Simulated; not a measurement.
According to PBEsol (plane waves, PAW), WC in the hexagonal phase (P-6m2; W on 1a, C on 1f) relaxes to a = 2.899 Å, c = 2.827 Å. C has 6 nearest neighbours from 2.19 Å (trigonal prismatic). Its formation energy from the elements is -0.24 eV/atom, with no fitted shifts.

Electronic character: metallic (no gap). Gap from PBEsol with spin–orbit coupling: none (metallic).

An equation-of-state fit gives a bulk modulus of 406 GPa. The relaxed-ion elastic constants in GPa are C11 = 737, C12 = 245, C13 = 187, C33 = 989, C44 = 321. The elastic constants imply a Debye temperature near 655 K. The highest mode at Γ lies at 621 cm⁻¹.

Measured, for comparison: ΔH_f (eV/atom) -0.21 [room temperature; 298 K; as given in Amanda Wang, Ryan Kingsbury, Matthew McDermott et al., Scientific Reports (2021), doi:10.1038/s41598-021-94550-5] against -0.24. The calculation is for a static lattice.

Symmetry was held in the PBEsol relaxation. The run is not spin-polarised. As this level gives no gap, shear constants depend on the k-mesh and smearing (Fermi–Dirac, 0.1 eV here). As this level gives no gap, phonon frequencies hold no LO–TO term and depend on the k-mesh and smearing (Fermi–Dirac, 0.1 eV here). The references are the lowest solids computed at this level, not always the standard phases. Scalar-relativistic: spin–orbit coupling is off unless named, which matters more the heavier the elements.

Potentials: the earlier of the program's two PAW sets. The files were generated under PBE; for other functionals the program regenerates the frozen cores, and for LDA and PBEsol the local potential too.
